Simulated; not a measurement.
A calculation on 1T (CdI2-type) SnSe₂ returned lattice constant a 3.841 Å, lattice parameter c 6.528 Å, equilibrium volume per atom 27.81 Å³/atom.

For reference: lattice parameter c 6.14 Å (measured, temperature not stated, not corrected to a static lattice; as tabulated in Gonzalez and Oleynik (2016), arXiv:1609.04381).

Task: Which level of theory produced these numbers?
A) r²SCAN+SOC
B) PBE
C) PBE0-D4
D) HSE06

Result: A, r²SCAN+SOC

The others give: PBE 3.872 Å, 6.964 Å, 30.14 Å³/atom; HSE06 3.825 Å, 6.898 Å, 29.13 Å³/atom; PBE0-D4 3.787 Å, 6.076 Å, 25.15 Å³/atom.

Unless a cell is named, each level is at its own relaxed cell (HSE06 29.13, PBE 30.14, PBE0-D4 25.15, r²SCAN+SOC 27.81 Å³/atom).

Caveats: for a layered or molecular solid the relaxed cell lies over 5 % above the published volume, where the minimum can be shallow (PBE, HSE06 and r²SCAN+SOC); the cell comes from a level without a dispersion term, which matters for the spacing of layers, chains or molecules (PBE, HSE06, r²SCAN+SOC). The program's density-functional and Hartree–Fock values are scalar-relativistic unless marked +SOC, with PAW data made under PBE.
